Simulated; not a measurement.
**AlH₃+ (doublet): correlated methods under varied settings at scale of all distances = 1.000**

What do other methods and options give for AlH₃+ (doublet) at this geometry, and how long do they take?

Computed with an electronic-structure code, Gaussian basis. Level: the settings change from run to run.

17 further runs of the same task are left out: 12 that didn't finish, 5 set aside as unsound or not needed.

**1. The system**

The geometry derives from a PBE0/def2-TZVP stationary point (not a proven minimum). All distances are scaled together.

4 atoms, charge 1, spin multiplicity 2.

Atoms are counted from 1 here; the program's logs count them from 0.

Bond lengths: Al1–H2 1.560 Å, Al1–H3 1.560 Å. Angles: H2–Al1–H3 167.6°.

**2. HF/cc-pVDZ**

Input file in.yaml:

```yaml
crystal:
  periodic: [false, false, false]
  atoms:
    - {symbol: Al, position_ang: [0.000000, 0.057143, 0.000000]}
    - {symbol: H, position_ang: [0.000000, 0.226182, -1.551199]}
    - {symbol: H, position_ang: [0.000000, 0.226189, 1.551197]}
    - {symbol: H, position_ang: [0.000000, -1.982029, 0.000004]}
basis:
  gaussian: {orbitals: cc-pVDZ}
total_charge: 1
magnetization: {spin_polarized: true, initial_magnetization: 1}
hamiltonian: {xc: hf}
accuracy: high
output: {orbitals: {seedname: orbitals}}
```

Run with:

```sh
$ dft run in.yaml --threads 1 --pin off --events-out ev --progress --plain --max-ram 2393MiB
```

Output:

```text
Functional definition: HF
  name "HF"
  cite "Fock, Z. Phys. 61, 126 (1930) doi:10.1007/BF01340294"
  parent pbe
  exchange = exact_x
  correlation = 0
681 factors; integrals over basis functions are off by at most 3.1e-9 eV
mean field evaluation 1: about -6619.1325 eV, gradient 7.0e0 eV
mean field evaluation 2: about -6619.1318 eV, gradient 7.0e0 eV
mean field evaluation 4: about -6620.0033 eV, gradient 6.4e-1 eV
mean field evaluation 8: about -6620.0140 eV, gradient 1.6e-3 eV
mean field -6620.01402911 eV, -243.2810283632 hartree, gradient 8.4e-9 eV, S^2 0.753154; 0 other end points of the search recorded, 0 dependent functions left out
reference -6620.01402911 eV, -243.2810283632 hartree; 8, 7 occupied and 25, 26 virtual orbitals, 681 factors
Total energy: -6620.01402911 eV, -243.2810283632 hartree
```

Run time: 0.87 s. Hardware: 1 thread of Intel Xeon at 2.50GHz, shared host.

From the report: ⟨S²⟩ of the determinant 0.753 (pure doublet: 0.75).

**3. CASSCF(1,10)/def2-mTZVP**

Input file in.yaml:

```yaml
crystal:
  periodic: [false, false, false]
  atoms:
    - {symbol: Al, position_ang: [0.000000, 0.057143, 0.000000]}
    - {symbol: H, position_ang: [0.000000, 0.226182, -1.551199]}
    - {symbol: H, position_ang: [0.000000, 0.226189, 1.551197]}
    - {symbol: H, position_ang: [0.000000, -1.982029, 0.000004]}
basis:
  gaussian: {orbitals: def2-mTZVP, fitting: {mean_field: def2-universal-jkfit}}
total_charge: 1
magnetization: {spin_polarized: false, initial_magnetization: 1}
correlation: {active_space: {window: {electrons: 1, orbitals: 10}, states: [{multiplicity: 2, weights: [0.5, 0.5]}]}}
```

The command is unchanged.

Output:

```text
Functional definition: HF
  name "HF"
  cite "Fock, Z. Phys. 61, 126 (1930) doi:10.1007/BF01340294"
  parent pbe
  exchange = exact_x
  correlation = 0
182 factors; integrals over basis functions are off by at most 9.3e-1 eV
mean field evaluation 1: about -6618.9381 eV, gradient 8.6e0 eV
mean field evaluation 2: about -6619.8033 eV, gradient 2.9e0 eV
mean field evaluation 4: about -6619.9312 eV, gradient 1.1e-1 eV
mean field -6619.93136092 eV, -243.2779903630 hartree, gradient 1.4e-6 eV, S^2 0.750000; 0 other end points of the search recorded, 0 dependent functions left out
reference -6619.93136092 eV, -243.2779903630 hartree; 8, 7 occupied and 23, 24 virtual orbitals, 182 factors
state -6619.40221327 eV, -243.2585445457 hartree
state -6611.10479744 eV, -242.9536201383 hartree
Total energy: -6615.25350536 eV, -243.1060823420 hartree
```

It took 1.8 s on 1 thread of Intel Xeon at 2.50GHz, shared host.

From the report: 10 determinants; active occupations (of the averaged states) 0.50, 0.50, 0.00, 0.00, 0.00, 0.00, 0.00, 0.00, 0.00, 0.00.

**4. CISD/cc-pVDZ**

Input file in.yaml:

```yaml
crystal:
  periodic: [false, false, false]
  atoms:
    - {symbol: Al, position_ang: [0.000000, 0.057143, 0.000000]}
    - {symbol: H, position_ang: [0.000000, 0.226182, -1.551199]}
    - {symbol: H, position_ang: [0.000000, 0.226189, 1.551197]}
    - {symbol: H, position_ang: [0.000000, -1.982029, 0.000004]}
basis:
  gaussian: {orbitals: cc-pVDZ}
total_charge: 1
magnetization: {spin_polarized: false, initial_magnetization: 1}
hamiltonian: {pseudopotentials: {relativity: none}}
correlation: {active_space: {ras: {orbitals: [2, 1, 25], electrons: 5, max_holes: 2, max_particles: 2}, fixed_orbitals: true}}
scf: {lower_state_search: off}
```

Same command.

Output:

```text
Functional definition: HF
  name "HF"
  cite "Fock, Z. Phys. 61, 126 (1930) doi:10.1007/BF01340294"
  parent pbe
  exchange = exact_x
  correlation = 0
these checks for a lower state are left out or cut short: stability, starts, cluster_reference, orbital_swaps, neighbouring_geometries, increment
308 factors; integrals over basis functions are off by at most 1.6e-3 eV
mean field evaluation 1: about -6619.0715 eV, gradient 8.1e0 eV
mean field evaluation 2: about -6619.0722 eV, gradient 8.1e0 eV
mean field evaluation 4: about -6619.9946 eV, gradient 6.0e-1 eV
mean field evaluation 8: about -6619.9969 eV, gradient 3.1e-4 eV
mean field -6619.99691395 eV, -243.2803993928 hartree, gradient 2.1e-6 eV, S^2 0.750000; 0 other end points of the search recorded, 0 dependent functions left out
reference -6619.99691395 eV, -243.2803993928 hartree; 8, 7 occupied and 25, 26 virtual orbitals, 308 factors
state -6621.91368645 eV, -243.3508394828 hartree
Total energy: -6621.91368645 eV, -243.3508394828 hartree
Checks for a lower state left out: stability, starts, cluster_reference, orbital_swaps, neighbouring_geometries, increment
```

Run time: 1.4 s. Hardware: 1 thread of Intel Xeon at 2.50GHz, shared host.

From the report: 2,099 determinants.

**5. CCSD on UHF/def2-TZVP**

Input file in.yaml:

```yaml
crystal:
  periodic: [false, false, false]
  atoms:
    - {symbol: Al, position_ang: [0.000000, 0.057143, 0.000000]}
    - {symbol: H, position_ang: [0.000000, 0.226182, -1.551199]}
    - {symbol: H, position_ang: [0.000000, 0.226189, 1.551197]}
    - {symbol: H, position_ang: [0.000000, -1.982029, 0.000004]}
basis:
  gaussian: {orbitals: def2-TZVP}
total_charge: 1
magnetization: {spin_polarized: true, initial_magnetization: 1}
correlation: {method: ccsd, electrons: outside_noble_gas}
```

Same command.

Output (excerpt; [...] marks lines left out):

```text
Functional definition: HF
  name "HF"
  cite "Fock, Z. Phys. 61, 126 (1930) doi:10.1007/BF01340294"
  parent pbe
[...]
377 factors; integrals over basis functions are off by at most 1.8e-3 eV
[...]
mean field -6620.21408423 eV, -243.2883802532 hartree, gradient 6.1e-6 eV, S^2 0.753249; 1 other end points of the search recorded, 0 dependent functions left out
determinant -6620.21408423 eV, -243.2883802532 hartree, with singles and doubles -6622.36469907 eV, -243.3674138906 hartree
determinant -6616.72839221 eV, -243.1602834342 hartree, with singles and doubles -6619.15716249 eV, -243.2495390958 hartree
5 core orbitals not correlated: weight in the atoms' cores, before any rotation towards them, 1.000 or more for the frozen orbitals, at most 0.000 for the correlated occupied ones
reference -6620.21408423 eV, -243.2883802532 hartree; 3, 2 occupied and 47, 48 virtual orbitals, 377 factors
second order -1.58886289 eV of doubles, -0.00000000 eV of singles
cycle   1  -2.09380085 eV  change   -1.4e-1 eV  update   1.7e-2
[...]
cycle  10  -2.10372120 eV  change   -3.9e-7 eV  update   2.4e-6
Total energy: -6622.31780543 eV, -243.3656905814 hartree
```

It took 3.3 s on 1 thread of Intel Xeon at 2.50GHz, shared host.

From the report: ⟨S²⟩ of the determinant 0.753 (pure doublet: 0.75); correlation -2.1037 eV; T1 0.015; largest double amplitude 0.05.

**6. CCSD on ROHF/aug-cc-pVDZ**

in.yaml, as its differences from that of step 5:

```diff
@@ -8,5 +8,5 @@
 basis:
-  gaussian: {orbitals: def2-TZVP}
+  gaussian: {orbitals: aug-cc-pVDZ}
 total_charge: 1
-magnetization: {spin_polarized: true, initial_magnetization: 1}
-correlation: {method: ccsd, electrons: outside_noble_gas}
+magnetization: {spin_polarized: false, initial_magnetization: 1}
+correlation: {method: ccsd, electrons: valence}
```

The command is unchanged.

Output (excerpt; [...] marks lines left out):

```text
Functional definition: HF
  name "HF"
  cite "Fock, Z. Phys. 61, 126 (1930) doi:10.1007/BF01340294"
  parent pbe
[...]
522 factors; integrals over basis functions are off by at most 6.3e-4 eV
[...]
mean field -6620.03398481 eV, -243.2817617217 hartree, gradient 3.0e-6 eV, S^2 0.750000; 0 other end points of the search recorded, 0 dependent functions left out
5 core orbitals not correlated: weight in the atoms' cores, before any rotation towards them, 1.000 or more for the frozen orbitals, at most 0.000 for the correlated occupied ones
reference -6620.03398481 eV, -243.2817617217 hartree; 3, 2 occupied and 46, 47 virtual orbitals, 522 factors
second order -1.49311090 eV of doubles, -0.00918723 eV of singles
cycle   1  -1.85485228 eV  change   -3.5e-1 eV  update   5.0e-2
[...]
cycle  11  -2.02906176 eV  change   -1.3e-6 eV  update   2.2e-6
Total energy: -6622.06304658 eV, -243.3563283661 hartree
```

Wall time 3.7 s (1 thread of Intel Xeon at 2.50GHz, shared host).

From the report: correlation -2.0291 eV; T1 0.021; largest double amplitude 0.05.

**7. CCSDT/aug-cc-pVDZ**

in.yaml, as its differences from that of step 6:

```diff
@@ -10,3 +10,4 @@
 total_charge: 1
-magnetization: {spin_polarized: false, initial_magnetization: 1}
-correlation: {method: ccsd, electrons: valence}
+magnetization: {spin_polarized: true, initial_magnetization: 1}
+hamiltonian: {xc: {name: B3LYP}}
+correlation: {method: ccsdt, electrons: outside_noble_gas}
```

Launched as before.

Output (excerpt; [...] marks lines left out):

```text
Functional definition: B3LYP
  name "B3LYP"
  cite "Stephens, Devlin, Chabalowski & Frisch, J. Phys. Chem. 98, 11623 (1994) doi:10.1021/j100096a001"
  cite "Becke, Phys. Rev. A 38, 3098 (1988) doi:10.1103/PhysRevA.38.3098"
  cite "Lee, Yang & Parr, Phys. Rev. B 37, 785 (1988) doi:10.1103/PhysRevB.37.785"
  cite "Vosko, Wilk & Nusair, Can. J. Phys. 58, 1200 (1980) doi:10.1139/p80-159"
[...]
912 factors; integrals over basis functions are off by at most 2.5e-7 eV
[...]
mean field -6635.02530043 eV, -243.8326824092 hartree, gradient 8.1e-6 eV, S^2 0.752986; 0 other end points of the search recorded, 0 dependent functions left out
5 core orbitals not correlated: weight in the atoms' cores, before any rotation towards them, 1.000 or more for the frozen orbitals, at most 0.000 for the correlated occupied ones
reference -6619.79063316 eV, -243.2728187134 hartree; 3, 2 occupied and 46, 47 virtual orbitals, 912 factors
second order -1.60114962 eV of doubles, -0.13683837 eV of singles
cycle   1  -2.08005490 eV  change   -3.4e-1 eV  update   4.9e-2
[...]
cycle  15  -2.26107119 eV  change    6.5e-8 eV  update   1.6e-7
Total energy: -6622.05170435 eV, -243.3559115471 hartree
```

Wall time 19 s (1 thread of Intel Xeon at 2.50GHz, shared host); peak memory 0.27 GiB.

From the report: ⟨S²⟩ of the determinant 0.753 (pure doublet: 0.75); correlation -2.2611 eV; T1 0.026; largest double amplitude 0.05. The orbitals are Kohn-Sham ones, so correlation energy and T1 don't compare with those on Hartree-Fock orbitals.

**8. The runs in one table**

Where basis and cores are those of an earlier FCI/aug-cc-pVDZ run (-6622.0989 eV), and the state is the same kind, the miss against it is given.

```
                                           level         correlated  functions  energy (eV)  from FCI (meV)    time
                                      HF/cc-pVDZ                            33   -6620.0140                  0.87 s
CASSCF(1,10)/def2-mTZVP (mean of several states)                            31   -6615.2535                   1.8 s
                                    CISD/cc-pVDZ  outside noble gas         33   -6621.9137                   1.4 s
                           CCSD on UHF/def2-TZVP  outside noble gas         55   -6622.3178                   3.3 s
                        CCSD on ROHF/aug-cc-pVDZ            valence         54   -6622.0630            35.8   3.7 s
           CCSDT/aug-cc-pVDZ (on B3LYP orbitals)  outside noble gas         54   -6622.0517            47.2    19 s
```

**9. What came out**

```
quantity                                        value
    runs                                            6
quickest                           HF/cc-pVDZ, 0.87 s
 slowest  CCSDT/aug-cc-pVDZ (on B3LYP orbitals), 19 s
```

Total energies in different bases, with other cores or another treatment of relativity can't be set against each other. CCSDT/aug-cc-pVDZ (on B3LYP orbitals) took 22 times as long as HF/cc-pVDZ; the jobs differ in more than the method. Among the correlated runs with a miss given, it spans +36 to +47 meV. Cores frozen from Kohn-Sham orbitals shift the total energy.
